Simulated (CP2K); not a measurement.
# r2SCAN/cc-pVTZ run of HF (SMILES F)

What is the energy change on altering one bond length of HF at r2SCAN/cc-pVTZ? 

The results are computed with CP2K 2026.2.

1 further run of the same task is left out (it didn't finish).

**Experimental background.**

From NIST CCCBDB, for the gas: dipole moment 1.82 D.

The results are compared with them further down.

## 1. The system as given

HF: 2 atoms, total charge 0, spin state singlet. SMILES: `F`. The shape is that of a PBE0-D4/def2-TZVP optimisation.

Bond lengths: F1–H2 0.920 Å.

## 2. A single-point energy at r2SCAN/cc-pVTZ

The input, gas.inp:

```
&GLOBAL
  PROJECT gas
  RUN_TYPE ENERGY
  PRINT_LEVEL MEDIUM
&END GLOBAL

&FORCE_EVAL
  METHOD QS
  &DFT
    BASIS_SET_FILE_NAME ./cc_pvtz.basis
    POTENTIAL_FILE_NAME POTENTIAL
    &QS
      METHOD GAPW
      EPS_DEFAULT 1.0E-10
    &END QS
    ! plane-wave cutoff in Ry
    &MGRID
      CUTOFF 280
      REL_CUTOFF 50
      NGRIDS 4
    &END MGRID
    ! no periodic images
    &POISSON
      PERIODIC NONE
      POISSON_SOLVER MULTIPOLE
    &END POISSON
    ! self-consistent field
    &SCF
      SCF_GUESS ATOMIC
      EPS_SCF 1.0E-07
      MAX_SCF 80
      ADDED_MOS 10
      &DIAGONALIZATION
        ALGORITHM STANDARD
      &END DIAGONALIZATION
      &MIXING
        METHOD PULAY_MIXING
        ALPHA 0.4
        NBUFFER 8
      &END MIXING
    &END SCF
    ! functional
    &XC
      &XC_FUNCTIONAL
        &MGGA_X_R2SCAN
        &END MGGA_X_R2SCAN
        &MGGA_C_R2SCAN
        &END MGGA_C_R2SCAN
      &END XC_FUNCTIONAL
    &END XC
    ! extra output
    &PRINT
      &MOMENTS
        PERIODIC F
        REFERENCE COM
        MAX_MOMENT 1
      &END MOMENTS
      &MO ON
        ENERGIES T
        OCCUPATION_NUMBERS T
        NDIGITS 6
        &EACH
          QS_SCF 0
        &END EACH
        ADD_LAST NUMERIC
      &END MO
      &LOWDIN ON
      &END LOWDIN
      &HIRSHFELD OFF
      &END HIRSHFELD
      &MO_MOLDEN ON
        NDIGITS 8
      &END MO_MOLDEN
    &END PRINT
  &END DFT
  &SUBSYS
    &CELL
      ABC 7.8 7.3 7.4
      PERIODIC NONE
    &END CELL
    &COORD
      SCALED T
      F    0.45000000   0.51980822   0.47345946
      H    0.55000000   0.48019178   0.52654054
    &END COORD
    &KIND F
      BASIS_SET cc-pVTZ
      POTENTIAL ALL
      LEBEDEV_GRID 194
      RADIAL_GRID 100
    &END KIND
    &KIND H
      BASIS_SET cc-pVTZ
      POTENTIAL ALL
      LEBEDEV_GRID 194
      RADIAL_GRID 100
    &END KIND
  &END SUBSYS
&END FORCE_EVAL
```

The run is started by

```bash
$ OMP_NUM_THREADS=1 cp2k.psmp -i gas.inp -o gas.out
```

Log, cut to the lines that bear on the results:

```text
CP2K| version string:                                       CP2K version 2026.2
[...]
 GLOBAL| Method name                                                        CP2K
[...]
 GLOBAL| Run type                                                         ENERGY
[...]
 DFT| Spin restricted Kohn-Sham (RKS) calculation                            RKS
 DFT| Multiplicity                                                             1
[...]
 DFT| Charge                                                                   0
[...]
 FUNCTIONAL| MGGA_X_R2SCAN:
[...]
 FUNCTIONAL| MGGA_C_R2SCAN:
[...]
 QS| Method:                                                                GAPW
[...]
 QS| Density cutoff [a.u.]:                                                140.0
[...]
 QS| Relative density cutoff [a.u.]:                                        25.0
[...]
                             - Atoms:                                          2
[...]
                             - Spherical basis functions:                     44
[...]
 Number of electrons:                                                         10
[...]
     1 NoMix/Diag. 0.40E+00    0.5     1.04410654      -100.4028536598 -1.00E+02
[...]
    17 Pulay/Diag. 0.40E+00    0.6     0.00000005      -100.4385764777  3.18E-07
  *** SCF run converged in    17 steps ***
[...]
  Overlap energy of the core charge distribution:               0.00000002274702
  Self energy of the core charge distribution:               -105.97386364366757
  Core Hamiltonian energy:                                     -4.09320352809533
  Hartree energy:                                              24.16535246468563
  Exchange-correlation energy:                                 -4.84009837316030
[...]
                     Mulliken Population Analysis
 #  Atom  Element  Kind  Atomic population                           Net charge
       1     F        1          9.321466                             -0.321466
       2     H        2          0.678534                              0.321466
 # Total charge                             10.000000                  0.000000
[...]
  Dipole moment [Debye]
    X=  0.1541061E+01 Y= -0.5719987E+00 Z=  0.7765624E+00  Total=      1.8179936
 ENERGY| Total FORCE_EVAL ( QS ) energy [hartree]           -100.438576477713255
[...]
```

Wall time 9.9 s (1 thread of Arm Neoverse V1, shared host); peak memory 0.47 GiB.

## 3. The distorted shape, same level

The input, job.inp:

```
&GLOBAL
  PROJECT job
  RUN_TYPE ENERGY
  PRINT_LEVEL MEDIUM
&END GLOBAL

&FORCE_EVAL
  METHOD QS
  &DFT
    BASIS_SET_FILE_NAME ./cc_pvtz.basis
    POTENTIAL_FILE_NAME POTENTIAL
    &QS
      METHOD GAPW
      EPS_DEFAULT 1.0E-10
    &END QS
    # real-space grids
    &MGRID
      CUTOFF 280
      REL_CUTOFF 50
      NGRIDS 4
    &END MGRID
    &POISSON
      PERIODIC NONE
      POISSON_SOLVER MULTIPOLE
    &END POISSON
    # self-consistent field
    &SCF
      SCF_GUESS ATOMIC
      EPS_SCF 1.0E-06
      MAX_SCF 50
      &OT
        MINIMIZER DIIS
        PRECONDITIONER FULL_ALL
      &END OT
      &OUTER_SCF
        EPS_SCF 1.0E-06
        MAX_SCF 5
      &END OUTER_SCF
    &END SCF
    &XC
      &XC_FUNCTIONAL
        &MGGA_X_R2SCAN
        &END MGGA_X_R2SCAN
        &MGGA_C_R2SCAN
        &END MGGA_C_R2SCAN
      &END XC_FUNCTIONAL
    &END XC
    &PRINT
      &MOMENTS
        PERIODIC F
        REFERENCE COM
        MAX_MOMENT 1
      &END MOMENTS
      &MO_CUBES
        NLUMO 5
        NHOMO -1
        WRITE_CUBE F
      &END MO_CUBES
      &LOWDIN ON
      &END LOWDIN
      &HIRSHFELD OFF
      &END HIRSHFELD
    &END PRINT
  &END DFT
  # structure
  &SUBSYS
    # box in angstrom
    &CELL
      ABC 7.9 7.3 7.5
      PERIODIC NONE
    &END CELL
    &COORD
      F     -0.507038     0.187994    -0.255339
      H      0.390000    -0.144600     0.196400
    &END COORD
    &TOPOLOGY
      &CENTER_COORDINATES
      &END CENTER_COORDINATES
    &END TOPOLOGY
    &KIND F
      BASIS_SET cc-pVTZ
      POTENTIAL ALL
      LEBEDEV_GRID 194
      RADIAL_GRID 100
    &END KIND
    &KIND H
      BASIS_SET cc-pVTZ
      POTENTIAL ALL
      LEBEDEV_GRID 194
      RADIAL_GRID 100
    &END KIND
  &END SUBSYS
&END FORCE_EVAL
```

The run is started by

```bash
$ OMP_NUM_THREADS=1 cp2k.psmp -i job.inp -o job.out
```

Log, cut to the lines that bear on the results:

```text
CP2K| version string:                                       CP2K version 2026.2
[...]
 GLOBAL| Method name                                                        CP2K
[...]
 GLOBAL| Run type                                                         ENERGY
[...]
 DFT| Spin restricted Kohn-Sham (RKS) calculation                            RKS
 DFT| Multiplicity                                                             1
[...]
 DFT| Charge                                                                   0
[...]
 FUNCTIONAL| MGGA_X_R2SCAN:
[...]
 FUNCTIONAL| MGGA_C_R2SCAN:
[...]
 QS| Method:                                                                GAPW
[...]
 QS| Density cutoff [a.u.]:                                                140.0
[...]
 QS| Relative density cutoff [a.u.]:                                        25.0
[...]
                             - Atoms:                                          2
[...]
                             - Spherical basis functions:                     44
[...]
 Number of electrons:                                                         10
[...]
     1 OT DIIS     0.15E+00    0.6     0.27521523       -97.1861396133 -9.72E+01
[...]
    39 OT DIIS     0.15E+00    0.6     0.00000092      -100.4237025620  4.71E-10
  *** SCF run converged in    39 steps ***
[...]
  Overlap energy of the core charge distribution:               0.00000000006691
  Self energy of the core charge distribution:               -105.97386364366757
  Core Hamiltonian energy:                                     -4.29001992327317
  Hartree energy:                                              24.32297255458556
  Exchange-correlation energy:                                 -4.78852592226558
[...]
                     Mulliken Population Analysis
 #  Atom  Element  Kind  Atomic population                           Net charge
       1     F        1          9.353672                             -0.353672
       2     H        2          0.646328                              0.353672
 # Total charge                             10.000000                 -0.000000
[...]
  Dipole moment [Debye]
    X=  0.1707610E+01 Y= -0.6339457E+00 Z=  0.8605155E+00  Total=      2.0145236
[...]
 HOMO - LUMO gap [eV] :    9.254791
 ENERGY| Total FORCE_EVAL ( QS ) energy [hartree]           -100.423702561973656
[...]
```

It took 25 s on 1 thread of Arm Neoverse V1, shared host; peak memory 0.34 GiB.

## 4. Outcome

Level: r2SCAN/cc-pVTZ.

```
                                                         quantity          value
                                        first shape: total energy  -100.43858 Eh
                                       first shape: dipole moment         1.82 D
                                         first shape: HOMO energy       -9.71 eV
                                         first shape: LUMO energy        1.28 eV
                                       first shape: HOMO–LUMO gap       10.99 eV
                                    distorted shape: total energy  -100.42370 Eh
                                   distorted shape: dipole moment         2.01 D
                                     distorted shape: HOMO energy       -9.39 eV
                                     distorted shape: LUMO energy       -0.14 eV
                                   distorted shape: HOMO–LUMO gap        9.25 eV
energy change with the F1–H2 bond stretched from 0.920 to 1.058 Å       0.405 eV
```

**Reading.** With the F1–H2 bond stretched from 0.920 to 1.058 Å the energy rises by 0.40 eV (9.3 kcal/mol). The first shape isn't relaxed at this level, so the change isn't measured from a minimum. The measured dipole moment is 1.82 D (NIST CCCBDB); the computed value is within 0.01 D.
